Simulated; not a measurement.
### Question
P (black phosphorus, Cmce) is relaxed with DFT-PBEsol with PAW potentials. What lattice parameters of the conventional cell result?

### Answer
a = 3.318 Å, b = 10.304 Å, c = 4.194 Å.

### Question
Give the free coordinates with the occupied sites.

### Answer
In one choice of origin and axes:

```json
[
 {"atom": "P", "site": "8f", "symmetry": "m..", "x": "0.0000", "y": "0.3948", "z": "0.4272"}
]
```

### Question
Is it a metal or does it have a gap at this level?

### Answer
No gap at this level.

Measured, for comparison: gap (eV) 0.35 [temperature not stated; as given in arXiv:1807.05623] against 0.00. The calculation is for a static lattice.

The PBEsol relaxation kept the symmetry of its start. A crystal of weakly bound layers computed without a dispersion correction: the cell and the soft elastic constants depend strongly on that.

Potentials: the later of the program's two PAW sets.
